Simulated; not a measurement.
According to DFT-HSE06 with PAW potentials, RbBr in the rock salt structure (Fm-3m) relaxes to a = 6.975 Å. Rb has 6 nearest neighbours from 3.49 Å (octahedral); Br has 6 nearest neighbours from 3.49 Å (octahedral).

It is gapped at this level: 5.38 eV (direct). The valence maximum lies at Γ and the conduction minimum at Γ.

An equation-of-state fit gives a bulk modulus of 12.6 GPa. Bader charges are Rb +0.85, Br -0.85 e.

Measured, for comparison: gap (eV) 7.20 [temperature not stated; as given in arXiv:cond-mat/9809176] against 5.38 (no spin–orbit coupling); a (Å) 6.822 [0 K or low temperature; as given in Klaus Doll, Hermann Stoll, Physical review. B, Condensed matter (1998), arXiv:cond-mat/9801031] against 6.975; B₀ (GPa) 16.0 [0 K or low temperature; 4 K; as given in Klaus Doll, Hermann Stoll, Physical review. B, Condensed matter (1998), arXiv:cond-mat/9801031] against 12.6. The calculation is for a static lattice.

The cell was relaxed with HSE06 under the symmetry of its start. The hybrid was solved on a coarse mesh, the path and, where they were found, the r²SCAN edge points; its band edges are the extreme levels among these. Scalar-relativistic: spin–orbit coupling is off unless named, which matters more the heavier the elements.

Potentials: the later of the program's two PAW sets.
